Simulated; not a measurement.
Tl (hcp (Mg type), P6_3/mmc), a = b = 3.617 Å, c = 5.558 Å, α = β = 90.00°, γ = 120.00°.

Relaxed with PBE.

Which orbitals make up the states near the Fermi level at the PBE level (PAW)?

Within 0.5 eV of the Fermi level: Tl 6p 79 %, Tl 6s 19 %. Projections are on Löwdin-orthogonalised atomic valence shells; empty p or d shells of many metals are not among them.

Tabulate the density of states.

States/eV per cell of 2 atoms, in 0.25 eV bins, energy from the Fermi level.

| E (eV) | total | Tl 6p | Tl 6s | Tl 5d |
|---|---|---|---|---|
| -7.85 | 0.44 | 0.18 | 0.25 | 0.01 |
| -7.60 | 0.50 | 0.21 | 0.28 | 0.01 |
| -7.35 | 0.54 | 0.23 | 0.30 | 0.01 |
| -7.10 | 0.58 | 0.24 | 0.33 | 0.01 |
| -6.85 | 0.62 | 0.25 | 0.36 | 0.01 |
| -6.60 | 0.67 | 0.26 | 0.40 | 0.01 |
| -6.35 | 0.73 | 0.27 | 0.44 | 0.02 |
| -6.10 | 0.81 | 0.27 | 0.52 | 0.02 |
| -5.85 | 0.95 | 0.29 | 0.64 | 0.02 |
| -5.60 | 0.97 | 0.27 | 0.68 | 0.02 |
| -5.35 | 0.94 | 0.23 | 0.68 | 0.02 |
| -5.10 | 0.94 | 0.20 | 0.71 | 0.02 |
| -4.85 | 0.95 | 0.16 | 0.76 | 0.02 |
| -4.60 | 1.30 | 0.20 | 1.07 | 0.02 |
| -4.35 | 1.94 | 0.26 | 1.65 | 0.03 |
| -4.10 | 1.04 | 0.10 | 0.93 | 0.01 |
| -3.85 | 0.39 | 0.02 | 0.36 | 0.00 |
| -3.60 | 0.00 | 0.00 | 0.00 | 0.00 |
| -3.35 | 0.00 | 0.00 | 0.00 | 0.00 |
| -3.10 | 0.00 | 0.00 | 0.00 | 0.00 |
| -2.85 | 0.00 | 0.00 | 0.00 | 0.00 |
| -2.60 | 0.00 | 0.00 | 0.00 | 0.00 |
| -2.35 | 0.00 | 0.00 | 0.00 | 0.00 |
| -2.10 | 0.15 | 0.14 | 0.00 | 0.00 |
| -1.85 | 0.38 | 0.36 | 0.02 | 0.00 |
| -1.60 | 0.57 | 0.52 | 0.04 | 0.00 |
| -1.35 | 0.77 | 0.69 | 0.07 | 0.01 |
| -1.10 | 1.10 | 0.96 | 0.11 | 0.01 |
| -0.85 | 1.62 | 1.38 | 0.20 | 0.02 |
| -0.60 | 1.32 | 1.10 | 0.19 | 0.01 |
| -0.35 | 1.15 | 0.94 | 0.18 | 0.01 |
| -0.10 | 0.92 | 0.72 | 0.18 | 0.01 |
| 0.15 | 0.83 | 0.63 | 0.18 | 0.01 |
| 0.40 | 0.93 | 0.72 | 0.19 | 0.01 |
| 0.65 | 1.09 | 0.85 | 0.20 | 0.01 |
| 0.90 | 1.21 | 0.95 | 0.22 | 0.01 |
| 1.15 | 1.00 | 0.79 | 0.18 | 0.01 |
| 1.40 | 1.13 | 0.92 | 0.17 | 0.01 |
| 1.65 | 1.25 | 1.04 | 0.17 | 0.01 |
| 1.90 | 1.11 | 0.91 | 0.16 | 0.01 |
| 2.15 | 1.00 | 0.82 | 0.14 | 0.01 |
| 2.40 | 1.07 | 0.89 | 0.14 | 0.01 |
| 2.65 | 1.21 | 1.02 | 0.14 | 0.01 |
| 2.90 | 1.20 | 1.00 | 0.14 | 0.01 |
| 3.15 | 1.14 | 0.98 | 0.10 | 0.01 |
| 3.40 | 1.24 | 1.08 | 0.10 | 0.01 |
| 3.65 | 1.28 | 1.11 | 0.09 | 0.01 |
| 3.90 | 1.37 | 1.19 | 0.09 | 0.01 |
| 4.15 | 1.40 | 1.20 | 0.10 | 0.01 |
| 4.40 | 1.42 | 1.22 | 0.09 | 0.01 |
| 4.65 | 1.33 | 1.14 | 0.08 | 0.01 |

The cell was relaxed with PBE under the symmetry of its start. The volume lies 12 % above the measured one (static lattice; 0 K; as given in K. Lejaeghere, V. Van Speybroeck, G. Van Oost et al., Critical reviews in solid state and materials sciences (2013), arXiv:1204.2733). Axis ratios of metals converge slowly with the k-mesh, so a and c are less sure than the volume. Scalar-relativistic: spin–orbit coupling is off unless named, which matters more the heavier the elements.

Potentials: the later of the program's two PAW sets.
